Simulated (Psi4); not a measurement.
# M06-L/aug-cc-pVTZ run of PH3 (phosphine)

Aim: the vertical singlet–triplet gap of PH3 (phosphine) at M06-L/aug-cc-pVTZ, from 2 runs. 

The results are computed with Psi4 1.11.

2 further runs of the same task are left out: 2 set aside as unsound or not needed.

**The experiment to reproduce.**

NIST CCCBDB quotes, for the gas: dipole moment 0.58 D.

How close the calculation comes is told below.

## Step 1: The molecule

PH3: 4 atoms, total charge 0, spin state singlet. As SMILES, `P`. The shape is that of a PBE0-D4/def2-TZVP optimisation.

Bond lengths: P1–H2 1.420 Å, P1–H3 1.420 Å, P1–H4 1.420 Å. Angles: H2–P1–H3 93.1°, H2–P1–H4 93.1°, H3–P1–H4 93.1°.

## Step 2: Energy and gradient at M06-L/aug-cc-pVTZ

Input file calc.in:

```
memory 1600 mb

molecule {
  P      0.346000    -0.326500    -0.332800
  H      0.630900    -0.034000     1.027000
  H     -1.005500    -0.663000    -0.057200
  H      0.028700     1.023500    -0.636900
  symmetry c1
  no_reorient
  no_com
}

set basis aug-cc-pVTZ
set puream true
set e_convergence 1e-09
set d_convergence 1e-08
set scf_type pk
set dft_radial_points 99
set dft_spherical_points 590

e_tot, wfn = gradient('m06-l', return_wfn=True)
oeprop(wfn, 'DIPOLE', 'MAYER_INDICES', 'QUADRUPOLE')
```

Command:

```
$ psi4 -n 1 calc.in calc.out
```

calc.out (excerpt; [...] marks lines left out):

```text
[...]
  Running in c1 symmetry.
[...]
  Nuclear repulsion =   17.542621841641523
[...]
  Multiplicity = 1
[...]
  Nalpha       = 9
  Nbeta        = 9
[...]
    Number of basis functions: 119
[...]
   @RKS iter   1:  -343.09560235037401   -2.44881e-01   2.93272e-03 DIIS/ADIIS
[...]
   @RKS iter  11:  -343.15490856280240   -8.52651e-13   1.11572e-09 DIIS
[...]
    Orbital Energies [Eh]
    ---------------------
    Doubly Occupied:
       1A    -76.759886     2A     -6.508135     3A     -4.618515
       4A     -4.618515     5A     -4.613647     6A     -0.608756
       7A     -0.356335     8A     -0.356303     9A     -0.252450
[...]
  @RKS Final Energy:  -343.15490856280240
   => Energetics <=
    Nuclear Repulsion Energy =             17.5426218416415232
    One-Electron Energy =                -508.6291912132468838
    Two-Electron Energy =                 172.2742815724130594
    DFT Exchange-Correlation Energy =     -24.3426207636101104
    Empirical Dispersion Energy =           0.0000000000000000
    VV10 Nonlocal Energy =                  0.0000000000000000
    Total Energy =                       -343.1549085628024045
[...]
  -Total Gradient:
     Atom            X                  Y                   Z
    ------   -----------------  -----------------  -----------------
       1        0.001216746575    -0.001134544259    -0.001189907793
       2        0.000617852055     0.000178059274     0.001643228856
       3       -0.001607560882    -0.000672223531     0.000179666048
       4       -0.000204462904     0.001614192621    -0.000616666491
[...]
 Multipole Moments:
 ------------------------------------------------------------------------------------
     Multipole            Electronic (a.u.)      Nuclear  (a.u.)        Total (a.u.)
 ------------------------------------------------------------------------------------
 L = 1.  Multiply by 2.5417464519 to convert [e a0] to [Debye]
 Dipole X            :         -9.3018558            9.1540223           -0.1478335
 Dipole Y            :          8.7774780           -8.6379381            0.1395399
 Dipole Z            :          8.9465745           -8.8044230            0.1421515
 Magnitude           :                                                    0.2480588
 L = 2.  Multiply by 1.3450342976 to convert [e a0^2] to [Debye ang]
 Quadrupole XX       :        -22.9502176           11.4475081          -11.5027096
 Quadrupole XY       :          4.3329149           -3.6423599            0.6905550
[...]
```

Run time: 75 s. Hardware: 1 thread of Intel Xeon Platinum 8259CL at 2.50GHz (Skylake/Cascade Lake), shared host; peak memory 0.9 GiB.

## Step 3: The triplet, same level

Input file calc.in:

```
memory 1600 mb

molecule {
  0 3
  P      0.346000    -0.326500    -0.332800
  H      0.630900    -0.034000     1.027000
  H     -1.005500    -0.663000    -0.057200
  H      0.028700     1.023500    -0.636900
  symmetry c1
}

set {
  reference uks
  puream true
  e_convergence 1e-09
  d_convergence 1e-08
  scf_type pk
  dft_radial_points 99
  dft_spherical_points 590
  maxiter 100
}

e_tot, wfn = gradient("m06-l/aug-cc-pVTZ", return_wfn=True)
oeprop(wfn, "LOWDIN_CHARGES", "QUADRUPOLE", "DIPOLE")
print_variables()
```

Command:

```
$ psi4 -i calc.in -o calc.out -n 1
```

calc.out (excerpt; [...] marks lines left out):

```text
[...]
  Running in c1 symmetry.
[...]
  Nuclear repulsion =   17.542621841641523
[...]
  Multiplicity = 3
[...]
  Nalpha       = 10
  Nbeta        = 8
[...]
    Number of basis functions: 119
[...]
   @UKS iter   1:  -342.87447141442226   -2.37501e-02   2.72912e-03 DIIS/ADIIS
[...]
   @UKS iter  19:  -342.93354645316748   -1.52340e-11   8.90256e-09 DIIS
[...]
   @S^2 Observed:                2.007213591E+00
[...]
  @UKS Final Energy:  -342.93354645316748
   => Energetics <=
    Nuclear Repulsion Energy =             17.5426218416415232
    One-Electron Energy =                -507.5295140485651473
    Two-Electron Energy =                 171.3747090707662437
    DFT Exchange-Correlation Energy =     -24.3213633170100749
    Empirical Dispersion Energy =           0.0000000000000000
    VV10 Nonlocal Energy =                  0.0000000000000000
    Total Energy =                       -342.9335464531674802
[...]
  -Total Gradient:
     Atom            X                  Y                   Z
    ------   -----------------  -----------------  -----------------
       1       -0.002266910691    -0.039920318007     0.026784468938
       2       -0.006975471012     0.009887559789    -0.031768828586
       3        0.023458130594     0.021642899169    -0.011523855562
       4       -0.014190499870     0.008366637861     0.016518884649
[...]
 Multipole Moments:
 ------------------------------------------------------------------------------------
     Multipole            Electronic (a.u.)      Nuclear  (a.u.)        Total (a.u.)
 ------------------------------------------------------------------------------------
 L = 1.  Multiply by 2.5417464519 to convert [e a0] to [Debye]
 Dipole X            :          1.1349681           -1.2197313           -0.0847632
 Dipole Y            :         -1.1307923            1.1510724            0.0202801
 Dipole Z            :         -1.0566521            1.1733711            0.1167191
 Magnitude           :                                                    0.1456689
 L = 2.  Multiply by 1.3450342976 to convert [e a0^2] to [Debye ang]
 Quadrupole XX       :        -20.5092891            6.8748203          -13.6344688
 Quadrupole XY       :         -1.6961246            0.6725223           -1.0236023
[...]
```

Run time: 2.4 min. Hardware: 1 thread of Intel Xeon Platinum 8259CL at 2.50GHz (Skylake/Cascade Lake), shared host; peak memory 0.9 GiB.

## Step 4: Outcome

Level: M06-L/aug-cc-pVTZ.

| quantity | value |
| --- | --- |
| singlet: total energy | -343.15491 Eh |
| singlet: dipole moment | 0.63 D |
| singlet: HOMO energy | -6.87 eV |
| singlet: LUMO energy | -0.19 eV |
| singlet: HOMO–LUMO gap | 6.68 eV |
| singlet: largest force on an atom | 0.105 eV/Å |
| triplet: total energy | -342.93355 Eh |
| triplet: dipole moment | 0.37 D |
| triplet: HOMO energy (highest over α and β) | -1.46 eV |
| triplet: ⟨S²⟩ | 2.007 |
| triplet: largest force on an atom | 2.475 eV/Å |
| vertical energy of the triplet above the singlet | 6.024 eV |

What this shows: At this shape the triplet lies 6.02 eV (139 kcal/mol) above the singlet. At M06-L/aug-cc-pVTZ: Experiment gives 0.58 D for the dipole moment (NIST CCCBDB), so the computed value is 0.05 D (9 %) too high.
